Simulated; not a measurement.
# Computed properties of BN

BN:
```cif
data_B4N4
_chemical_formula_sum 'N4 B4'
_space_group_name_H-M_alt 'F-43m'
_space_group_IT_number 216
_space_group_name_Hall 'F -4 2 3'
_cell_length_a 3.62476
_cell_length_b 3.62476
_cell_length_c 3.62476
_cell_angle_alpha 90.000
_cell_angle_beta 90.000
_cell_angle_gamma 90.000
loop_
_atom_site_label
_atom_site_type_symbol
_atom_site_symmetry_multiplicity
_atom_site_Wyckoff_symbol
_atom_site_fract_x
_atom_site_fract_y
_atom_site_fract_z
_atom_site_occupancy
N1 N 4 c 0.25000 0.25000 0.25000 1
B1 B 4 a 0.00000 0.00000 0.00000 1
```
(The calculation used a cell of 2 atoms; values per cell refer to that cell.)

Space group F-43m (No. 216), zinc blende; conventional cell a = b = c = 3.625 Å, α = β = γ = 90.00°.

Method: PBE (plane waves, PAW). The cell and atoms are relaxed at this level. Other levels are named where they apply.

Cell and energy:

```json
{
  "volume_per_atom": "5.95 Å³",
  "density": "3.46 g/cm³",
  "Formation energy from the elements (no fitted shifts)": "-1.17 eV/atom"
}
```

Electronic structure:

```json
{
 "band_gap": "4.46 eV (indirect)",
 "valence_band_maximum": "at Γ",
 "conduction_band_minimum": "at X (3 equivalent valleys)",
 "smallest_direct_gap_on_the_standard_path": "8.79 eV",
 "electron_effective_mass": "0.30, 0.30, 0.91 mₑ (principal values)",
 "Hole effective mass, band 1 of 3 at the edge": "0.53 along [100], 4.0 along [110], 1.3 along [111] (mₑ)",
 "Hole effective mass, band 2 of 3 at the edge": "0.53 along [100], 0.53 along [110], 1.3 along [111] (mₑ)",
 "Hole effective mass, band 3 of 3 at the edge": "0.50 along [100], 0.28 along [110], 0.24 along [111] (mₑ)"
}
```

Mechanics:

```json
{
 "Bulk modulus (Birch–Murnaghan fit)": "371 GPa",
 "Pressure derivative B′": "3.7"
}
```

Measured values beside these (the calculation is for a static lattice, so differences also hold thermal and zero-point effects unless the basis says static lattice):

```tsv
quantity	measured	PBE	basis and source
gap (eV)	6.20	4.46	room temperature; 300 K; as given in arXiv:1206.3780
a (Å)	3.593	3.625	static lattice; 0 K; corrected for zero-point motion; as given in Tamar Goldzak, Xiao Wang, Hong-Zhou Ye et al., The Journal of Chemical Physics (2022), arXiv:2208.04865
B₀ (GPa)	410	371	static lattice; 0 K; 0 K value with the zero-point phonon effect removed; as given in Daniel Mejia-Rodriguez, S. B. Trickey, Physical review. B. (2018), arXiv:1807.09216
```

The PBE relaxation kept the symmetry of its start. The references are the lowest solids computed at this level, not always the standard phases (solids in place of the gases).

Potentials: the later of the program's two PAW sets.
